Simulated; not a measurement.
Results of r²SCAN+rVV10 (PAW) for fcc Pd.

Settings: plane-wave cutoff 560 eV, 24×24×24 k mesh, Fermi–Dirac smearing 0.05 eV, scalar-relativistic PAW data made under PBE.

Computed points:

```tsv
V (Å³/atom)	E − E_lowest (meV/atom)
13.833	37.10
14.128	15.75
14.422	3.77
14.716	0.00
15.011	3.46
15.305	13.25
15.599	28.60
```

Question: What bulk modulus B0 and pressure derivative B′ does a third-order Birch–Murnaghan fit give?

Answer: V0 = 14.716 Å³/atom, B0 = 196 GPa, B′ = 5.5 (fit to the energies at full precision).

Measured, for comparison: bulk modulus 195 GPa (zero-point energy and finite temperature contributions removed, our sources range from 187 to 198; as tabulated in doi:10.1021/acs.jctc.3c00612); equilibrium volume per atom 14.56 Å³/atom (static lattice: zero-point anharmonic expansion removed; as tabulated in Mejia-Rodriguez and Trickey (2018), arXiv:1807.09216). Computed (rounded) less measured: bulk modulus +0.5 % (inside the range of the sources held), equilibrium volume per atom +1.1 %.

The computed numbers hold no vibrational or temperature effects.

The program is a first-principles code.
